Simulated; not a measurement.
# CH₄ (triplet): wave-function methods side by side at distance H1–H2 along a hydrogen transfer = 0.787 Å, cc-pVDZ, part 2 of 2

Gaussian basis; cc-pVDZ, core rule «outside noble gas», up to 1 orbitals frozen. Earlier steps stand in the parts before.

**11. CCSDTQ on UHF**

in.yaml

```yaml
crystal:
  periodic: [false, false, false]
  atoms:
    - {symbol: H, position_ang: [-1.962126, 0.000000, 0.000000]}
    - {symbol: H, position_ang: [-1.175126, 0.000000, 0.000000]}
    - {symbol: C, position_ang: [0.165874, 0.000000, 0.000000]}
    - {symbol: H, position_ang: [0.580342, 0.000000, 0.996161]}
    - {symbol: H, position_ang: [0.580342, 0.000000, -0.996161]}
basis:
  gaussian: {orbitals: cc-pVDZ}
magnetization: {spin_polarized: true, initial_magnetization: 2}
correlation: {method: ccsdtq, electrons: outside_noble_gas}
```

The run is started by

```console
> dft run in.yaml --threads 5 --pin off --events-out ev --progress --plain --max-ram 82944MiB --backend cuda --devices 0, --max-vram 75GiB
```

Output, cut to the lines that bear on the results:

```text
Functional definition: HF
  name "HF"
  cite "Fock, Z. Phys. 61, 126 (1930) doi:10.1007/BF01340294"
  parent pbe
[...]
589 factors; integrals over basis functions are off by at most 2.0e-7 eV
[...]
mean field -1089.01518103 eV, -40.0205697418 hartree, gradient 2.2e-6 eV, S^2 2.037203; 1 other end points of the search recorded, 0 dependent functions left out
1 core orbitals not correlated: weight in the atoms' cores, before any rotation towards them, 1.000 or more for the frozen orbitals, at most 0.000 for the correlated occupied ones
reference -1089.01518103 eV, -40.0205697418 hartree; 5, 3 occupied and 28, 30 virtual orbitals, 589 factors
second order -3.57899265 eV of doubles, -0.00000000 eV of singles
cycle   1  -4.12262504 eV  change   -5.4e-1 eV  update   5.2e-2
[...]
cycle  14  -4.43895254 eV  change   -9.2e-8 eV  update   3.1e-7
Total energy: -1093.45413357 eV, -40.1836982388 hartree
```

It took 7.5 s on 1 × H100 with 5 threads of AMD EPYC 7R13, shared host; peak host memory 0.85 GiB.

From the report: ⟨S²⟩ of the determinant 2.037 (pure triplet: 2.00); correlation -4.4390 eV; T1 0.013; largest double amplitude 0.05.

**12. CASSCF and MRCISD+Q, 4 electrons in 4 orbitals**

in.yaml: that of step 11 with these lines changed.

```diff
@@ -10,3 +10,3 @@
   gaussian: {orbitals: cc-pVDZ}
-magnetization: {spin_polarized: true, initial_magnetization: 2}
-correlation: {method: ccsdtq, electrons: outside_noble_gas}
+magnetization: {spin_polarized: false, initial_magnetization: 2}
+correlation: {method: fic_mrcisd_q, electrons: outside_noble_gas, active_space: {window: {electrons: 4, orbitals: 4}}}
```

The run is started by

```console
> dft run in.yaml --threads 1 --pin off --events-out ev --progress --plain --max-ram 2764MiB --backend cpu
```

Output, cut to the lines that bear on the results:

```text
Functional definition: HF
  name "HF"
  cite "Fock, Z. Phys. 61, 126 (1930) doi:10.1007/BF01340294"
  parent pbe
[...]
302 factors; integrals over basis functions are off by at most 1.3e-3 eV
[...]
mean field -1088.67625965 eV, -40.0081146109 hartree, gradient 1.4e-6 eV, S^2 2.000000; 0 other end points of the search recorded, 0 dependent functions left out
reference -1088.67625965 eV, -40.0081146109 hartree; 6, 4 occupied and 28, 30 virtual orbitals, 302 factors
state -1089.32438431 eV, -40.0319327528 hartree
contracted CI cycle   1: correlation 0.00000000 eV, 0.0000000000 hartree, residual 1.72e1 eV
contracted CI cycle   2: correlation -3.77515013 eV, -0.1387342083 hartree, residual 2.72e0 eV
contracted CI cycle   3: correlation -3.88048388 eV, -0.1426051524 hartree, residual 6.29e-1 eV
contracted CI cycle   4: correlation -3.88642144 eV, -0.1428233536 hartree, residual 1.49e-1 eV
contracted CI cycle   5: correlation -3.88676015 eV, -0.1428358010 hartree, residual 4.83e-2 eV
contracted CI cycle   6: correlation -3.88679533 eV, -0.1428370939 hartree, residual 1.66e-2 eV
contracted CI cycle   7: correlation -3.88680008 eV, -0.1428372685 hartree, residual 5.33e-3 eV
contracted CI cycle   8: correlation -3.88680056 eV, -0.1428372862 hartree, residual 1.78e-3 eV
contracted CI cycle   9: correlation -3.88680061 eV, -0.1428372879 hartree, residual 5.54e-4 eV
state -1089.32438431 eV, -40.0319327528 hartree; corrected -1093.44367445 eV, -40.1833138733 hartree
Total energy: -1093.44367445 eV, -40.1833138733 hartree
```

It took 0.48 s on 1 thread of AMD EPYC 7R13, shared host.

From the report: 18 determinants; active occupations 1.98, 1.00, 1.00, 0.02.

**13. CASSCF and NEVPT2, 4 electrons in 4 orbitals**

in.yaml: that of step 12 with these lines changed.

```diff
@@ -11,2 +11,2 @@
 magnetization: {spin_polarized: false, initial_magnetization: 2}
-correlation: {method: fic_mrcisd_q, electrons: outside_noble_gas, active_space: {window: {electrons: 4, orbitals: 4}}}
+correlation: {method: sc_nevpt2, electrons: outside_noble_gas, active_space: {window: {electrons: 4, orbitals: 4}}}
```

The command is unchanged.

Output:

```text
Functional definition: HF
  name "HF"
  cite "Fock, Z. Phys. 61, 126 (1930) doi:10.1007/BF01340294"
  parent pbe
  exchange = exact_x
  correlation = 0
302 factors; integrals over basis functions are off by at most 1.3e-3 eV
mean field evaluation 1: about -1088.0261 eV, gradient 1.1e1 eV
mean field evaluation 2: about -1088.0259 eV, gradient 1.1e1 eV
mean field evaluation 4: about -1088.6618 eV, gradient 1.3e0 eV
mean field evaluation 8: about -1088.6763 eV, gradient 2.0e-3 eV
mean field -1088.67625965 eV, -40.0081146109 hartree, gradient 1.4e-6 eV, S^2 2.000000; 0 other end points of the search recorded, 0 dependent functions left out
reference -1088.67625965 eV, -40.0081146109 hartree; 6, 4 occupied and 28, 30 virtual orbitals, 302 factors
state -1089.32438431 eV, -40.0319327528 hartree
state -1089.32438431 eV, -40.0319327528 hartree; corrected -1092.64757910 eV, -40.1540579090 hartree
Total energy: -1092.64757910 eV, -40.1540579090 hartree
```

Run time: 0.25 s. Hardware: 1 thread of AMD EPYC 7R13, shared host.

From the report: 18 determinants; active occupations 1.98, 1.00, 1.00, 0.02.

**14. CASSCF and MRCISD+Q, 8 electrons in 8 orbitals**

in.yaml: that of step 13 with these lines changed.

```diff
@@ -11,2 +11,2 @@
 magnetization: {spin_polarized: false, initial_magnetization: 2}
-correlation: {method: sc_nevpt2, electrons: outside_noble_gas, active_space: {window: {electrons: 4, orbitals: 4}}}
+correlation: {method: fic_mrcisd_q, electrons: outside_noble_gas, active_space: {window: {electrons: 8, orbitals: 8}, shells: [{species: C, l: s, shell: 2}, {species: C, l: p, shell: 2}, {species: H, l: s, shell: 1}]}}
```

Same command.

Output, cut to the lines that bear on the results:

```text
Functional definition: HF
  name "HF"
  cite "Fock, Z. Phys. 61, 126 (1930) doi:10.1007/BF01340294"
  parent pbe
[...]
589 factors; integrals over basis functions are off by at most 2.0e-7 eV
[...]
mean field -1088.67626818 eV, -40.0081149243 hartree, gradient 1.5e-6 eV, S^2 2.000000; 0 other end points of the search recorded, 0 dependent functions left out
reference -1088.67626818 eV, -40.0081149243 hartree; 6, 4 occupied and 28, 30 virtual orbitals, 589 factors
state -1090.48000207 eV, -40.0744009223 hartree
contracted CI cycle   1: correlation 0.00000000 eV, 0.0000000000 hartree, residual 1.49e1 eV
contracted CI cycle   2: correlation -2.73840800 eV, -0.1006346377 hartree, residual 2.92e0 eV
contracted CI cycle   3: correlation -2.83919240 eV, -0.1043383963 hartree, residual 5.48e-1 eV
contracted CI cycle   4: correlation -2.84307061 eV, -0.1044809180 hartree, residual 1.30e-1 eV
contracted CI cycle   5: correlation -2.84327885 eV, -0.1044885705 hartree, residual 3.08e-2 eV
contracted CI cycle   6: correlation -2.84328991 eV, -0.1044889771 hartree, residual 6.69e-3 eV
contracted CI cycle   7: correlation -2.84329042 eV, -0.1044889957 hartree, residual 1.34e-3 eV
state -1090.48000207 eV, -40.0744009223 hartree; corrected -1093.44176295 eV, -40.1832436271 hartree
Total energy: -1093.44176295 eV, -40.1832436271 hartree
Checks for a lower state left out: starts, orbital_swaps
```

Wall time 2.4 s (1 thread of AMD EPYC 7R13, shared host).

From the report: 1,250 determinants; active occupations 1.98, 1.98, 1.97, 1.00, 1.00, 0.03, 0.02, 0.02.

**15. CASSCF and NEVPT2, 8 electrons in 8 orbitals**

in.yaml: that of step 14 with these lines changed.

```diff
@@ -11,2 +11,2 @@
 magnetization: {spin_polarized: false, initial_magnetization: 2}
-correlation: {method: fic_mrcisd_q, electrons: outside_noble_gas, active_space: {window: {electrons: 8, orbitals: 8}, shells: [{species: C, l: s, shell: 2}, {species: C, l: p, shell: 2}, {species: H, l: s, shell: 1}]}}
+correlation: {method: sc_nevpt2, electrons: outside_noble_gas, active_space: {window: {electrons: 8, orbitals: 8}, shells: [{species: C, l: s, shell: 2}, {species: C, l: p, shell: 2}, {species: H, l: s, shell: 1}]}}
```

The command is unchanged.

Output:

```text
Functional definition: HF
  name "HF"
  cite "Fock, Z. Phys. 61, 126 (1930) doi:10.1007/BF01340294"
  parent pbe
  exchange = exact_x
  correlation = 0
589 factors; integrals over basis functions are off by at most 2.0e-7 eV
mean field evaluation 1: about -1088.0261 eV, gradient 1.1e1 eV
mean field evaluation 2: about -1088.0259 eV, gradient 1.1e1 eV
mean field evaluation 4: about -1088.6618 eV, gradient 1.3e0 eV
mean field evaluation 8: about -1088.6763 eV, gradient 2.0e-3 eV
mean field -1088.67626818 eV, -40.0081149243 hartree, gradient 1.5e-6 eV, S^2 2.000000; 0 other end points of the search recorded, 0 dependent functions left out
reference -1088.67626818 eV, -40.0081149243 hartree; 6, 4 occupied and 28, 30 virtual orbitals, 589 factors
state -1090.48000207 eV, -40.0744009223 hartree
state -1090.48000207 eV, -40.0744009223 hartree; corrected -1092.75199019 eV, -40.1578949457 hartree
Total energy: -1092.75199019 eV, -40.1578949457 hartree
Checks for a lower state left out: starts, orbital_swaps
```

It took 1.6 s on 1 thread of AMD EPYC 7R13, shared host.

From the report: 1,250 determinants; active occupations 1.98, 1.98, 1.97, 1.00, 1.00, 0.03, 0.02, 0.02.

**16. Full CI**

in.yaml: that of step 15 with these lines changed.

```diff
@@ -11,2 +11,2 @@
 magnetization: {spin_polarized: false, initial_magnetization: 2}
-correlation: {method: sc_nevpt2, electrons: outside_noble_gas, active_space: {window: {electrons: 8, orbitals: 8}, shells: [{species: C, l: s, shell: 2}, {species: C, l: p, shell: 2}, {species: H, l: s, shell: 1}]}}
+correlation: {method: fci, electrons: outside_noble_gas}
```

The run is started by

```console
> dft run in.yaml --threads 5 --pin off --events-out ev --progress --plain --max-ram 82944MiB --backend cuda --devices 0, --max-vram 75GiB
```

Output:

```text
Functional definition: HF
  name "HF"
  cite "Fock, Z. Phys. 61, 126 (1930) doi:10.1007/BF01340294"
  parent pbe
  exchange = exact_x
  correlation = 0
589 factors; integrals over basis functions are off by at most 2.0e-7 eV
mean field evaluation 1: about -1088.0261 eV, gradient 1.1e1 eV
mean field evaluation 2: about -1088.0259 eV, gradient 1.1e1 eV
mean field evaluation 4: about -1088.6619 eV, gradient 1.3e0 eV
mean field evaluation 8: about -1088.6763 eV, gradient 2.0e-3 eV
mean field -1088.67626818 eV, -40.0081149243 hartree, gradient 1.5e-6 eV, S^2 2.000000; 0 other end points of the search recorded, 0 dependent functions left out
mean field evaluation 16: about -1088.9898 eV, gradient 1.4e0 eV
1 core orbitals not correlated: weight in the atoms' cores, before any rotation towards them, 1.000 or more for the frozen orbitals, at most 0.000 for the correlated occupied ones
reference -1088.67626818 eV, -40.0081149243 hartree; 5, 3 occupied and 28, 30 virtual orbitals, 589 factors
state -1093.45339136 eV, -40.1836709630 hartree
Total energy: -1093.45339136 eV, -40.1836709630 hartree
```

Wall time 18 s (1 × H100 with 5 threads of AMD EPYC 7R13, shared host); peak host memory 0.86 GiB.

From the report: 418,187,200 determinants, symmetry B1.

**17. Natural occupations**

Natural occupations of the FCI state about the gap (report; correlated orbitals 1 to 10): 1.965, 1.958, 1.956, 0.994, 0.990, 0.026, 0.025, 0.021, 0.009, 0.008. The count of effectively unpaired electrons, Σ n²(2 − n)², is 2.03; a single determinant of this spin has 2.

**18. All levels against the top one**

The yardstick is full CI for this spin, exact in this basis with these frozen cores. Rows without a time come out of other runs: HF, MP2 and CCSD of CCSD(T), CCSDT of CCSDT(Q), CASSCF and MRCISD of the multireference runs.

Differences are taken before rounding.

```csv
method,energy from the lowest RHF (meV),from FCI (meV),time
RHF,0.0,+4777.1,
UHF,-338.9,+4438.2,
RMP2,-3927.4,+849.7,
UMP2,-3917.9,+859.2,
CISD,-4479.7,+297.4,0.74 s
RCCSD,-4676.7,+100.4,
UCCSD,-4681.7,+95.5,
RCCSD(T),-4759.5,+17.7,0.58 s
UCCSD(T),-4759.6,+17.5,0.52 s
BCCD(T),-4759.1,+18.0,0.73 s
RCCSDT,-4773.4,+3.7,
UCCSDT,-4774.3,+2.9,
CISDTQ,-4770.8,+6.3,2.2 s (GPU)
RCCSDT(Q),-4776.9,+0.3,4.9 s
UCCSDT(Q),-4777.6,-0.5,4.2 s
RCCSDTQ,-4777.1,0.0,7.5 s (GPU)
UCCSDTQ,-4777.9,-0.7,7.5 s (GPU)
CASSCF pair,-648.1,+4129.0,
NEVPT2 pair,-3971.3,+805.8,0.25 s
MRCISD pair,-4534.9,+242.2,
MRCISD+Q pair,-4767.4,+9.7,0.48 s
CASSCF valence,-1803.7,+2973.4,
NEVPT2 valence,-4075.7,+701.4,1.6 s
MRCISD valence,-4647.0,+130.1,
MRCISD+Q valence,-4765.5,+11.6,2.4 s
FCI,-4777.1,0,18 s (GPU)
```

Some runs used a GPU and others CPU threads alone; cost is compared among the CPU runs only.

Among the levels timed on like hardware, those that no quicker one beats, quickest first: NEVPT2 pair (0.25 s, +805.8 meV); MRCISD+Q pair (0.48 s, +9.7 meV); UCCSDT(Q) (4.2 s, -0.5 meV); RCCSDT(Q) (4.9 s, +0.3 meV).

**19. Results**

This closing draws on all 2 parts.

| quantity | value |
| --- | --- |
| FCI below the RHF energy | -4.7771 eV |
| RMP2 from FCI | +849.7 meV |
| UMP2 from FCI | +859.2 meV |
| RCCSD from FCI | +100.4 meV |
| RCCSD(T) from FCI | +17.7 meV |
| UCCSD(T) from FCI | +17.5 meV |
| RCCSDT(Q) from FCI | +0.3 meV |
| UCCSDT(Q) from FCI | -0.5 meV |
| NEVPT2 pair from FCI | +805.8 meV |
| MRCISD+Q pair from FCI | +9.7 meV |
| NEVPT2 valence from FCI | +701.4 meV |
| levels within 1 kcal/mol (43 meV) | RCCSD(T), UCCSD(T), BCCD(T), RCCSDT, UCCSDT, CISDTQ, RCCSDT(Q), UCCSDT(Q), RCCSDTQ, UCCSDTQ, MRCISD+Q pair, MRCISD+Q valence |
| T1 diagnostic | 0.027 |
| effectively unpaired electrons | 2.03 |

RCCSD(T) misses by +17.7 meV, 0.4 % of the correlation energy. One determinant dominates. Of the multireference levels listed MRCISD+Q pair comes nearest in total energy (+9.7 meV), which doesn't show that its space is the better one. These misses are within one basis, not against nature; the frozen cores of restricted and unrestricted runs differ, which can shift their rows.

RCCSDT(Q) reaches 0.3 meV from the reference in 4.9 s; the quickest level in the cost chart, NEVPT2 pair, takes 0.25 s and misses by 805.8 meV.
